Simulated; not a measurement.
# Property card for SnS

SnS:
```xyz
8
Lattice="11.4106 0.0000 0.0000 0.0000 3.9595 0.0000 0.0000 0.0000 4.5271" Properties=species:S:1:pos:R:3 pbc="T T T"
Sn     7.1037     0.9899     1.6350
Sn     4.3068     2.9697     2.8921
Sn    10.0121     2.9697     3.8986
Sn     1.3985     0.9899     0.6285
S      3.9713     0.9899     0.0803
S      7.4393     2.9697     4.4469
S      1.7340     2.9697     2.3438
S      9.6766     0.9899     2.1833
```

Space group Pnma (No. 62); conventional cell a = 11.411 Å, b = 3.960 Å, c = 4.527 Å, α = β = γ = 90.00°.

Method: r²SCAN+D4 (plane waves, PAW). Geometry: relaxed at this level of theory. Other levels are named where they apply.

**Cell and energy**

| Quantity | Result |
|---|---|
| Volume per atom | 25.57 Å³ |
| Density | 4.90 g/cm³ |
| Formation energy from the elements (no fitted shifts) | -0.52 eV/atom |

**Electronic structure**

| Item | Value |
|---|---|
| Band gap | 1.19 eV (indirect) |
| Valence-band maximum | on the Γ–Z line, 91 % of the way from Γ (k = 0.000, 0.000, 0.456 in fractions of the reciprocal vectors) |
| Conduction-band minimum | on the Y–Γ line, 32 % of the way from Y (k = 0.000, 0.341, 0.000 in fractions of the reciprocal vectors) (2 equivalent valleys) |
| Smallest direct gap on the standard path | 1.51 eV |
| Electron effective mass | 0.21, 0.24, 0.52 mₑ (principal values) |
| Electron effective mass with spin–orbit coupling | 0.21, 0.24, 0.50 mₑ (principal values) |
| Hole effective mass | 0.30, 0.50, 3.9 mₑ (principal values) |
| Hole effective mass with spin–orbit coupling | 0.30, 0.50, 3.9 mₑ (principal values) |
| HSE06 gap on the r²SCAN+D4 cell | 1.39 eV |
| Gap with spin–orbit coupling | 1.18 eV |

**Mechanics**

| Item | Value |
|---|---|
| Elastic constants (relaxed ions, GPa) | C11 = 32.4, C22 = 74.6, C33 = 28.9, C12 = 9.0, C13 = 10.0, C23 = 29.3, C44 = 32.3, C55 = 18.9, C66 = 19.8 |
| Mechanical stability | stable (all eigenvalues of C positive) |
| Hill bulk and shear moduli | 23.0 and 17.4 GPa |
| Young's modulus | 41.6 GPa |
| Poisson's ratio | 0.20 |
| Debye temperature from the elastic constants | 210 K |

**Phonons**

| Property | Result |
|---|---|
| Highest zone-centre frequency (without LO–TO term) | 295 cm⁻¹ |
| Zone-centre stability | no imaginary mode at Γ |

**Charges**

| Item | Value |
|---|---|
| Bader charges | Sn +1.02, S -1.02 e |

Measured values beside these (the calculation is for a static lattice, so differences also hold thermal and zero-point effects unless the basis says static lattice):

| quantity | measured | r²SCAN+D4 | basis and source |
|---|---|---|---|
| gap (eV) | 1.08 | 1.19 (1.18 with spin–orbit coupling); HSE06 1.39 | compiled measured gap; kind and temperature not stated; temperature not stated; as given in Manish Kothakonda, Aaron D. Kaplan, Eric B. Isaacs et al., ACS Materials Au (2022), arXiv:2208.02841 |

Symmetry was held in the r²SCAN+D4 relaxation. The references are the lowest solids computed at this level, not always the standard phases. Scalar-relativistic: spin–orbit coupling is off unless named, which matters more the heavier the elements.

Potentials: the earlier of the program's two PAW sets. The files were generated under PBE; for other functionals the program regenerates the frozen cores, and for LDA and PBEsol the local potential too.
